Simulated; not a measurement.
Q: BaTe (rock salt, Fm-3m) is relaxed with r²SCAN (plane waves, PAW). What lattice parameters of the conventional cell result?

A: a = 7.063 Å.

Q: Is it a metal or does it have a gap at this level?

A: A gap of 2.00 eV, indirect.

Measured, for comparison: gap (eV) 3.08 [optical gap; below room temperature; 113 K; as given in M J Lucero, T M Henderson, G E Scuseria, Journal of Physics Condensed Matter (2012), arXiv:1111.4515] against 2.00; a (Å) 7.007 [room temperature; as given in M J Lucero, T M Henderson, G E Scuseria, Journal of Physics Condensed Matter (2012), arXiv:1111.4515] against 7.063. The calculation is for a static lattice.

Symmetry was held in the r²SCAN relaxation; of distortions, only those at the zone centre were tested. Scalar-relativistic: spin–orbit coupling is off unless named, which matters more the heavier the elements.

Potentials: the later of the program's two PAW sets.
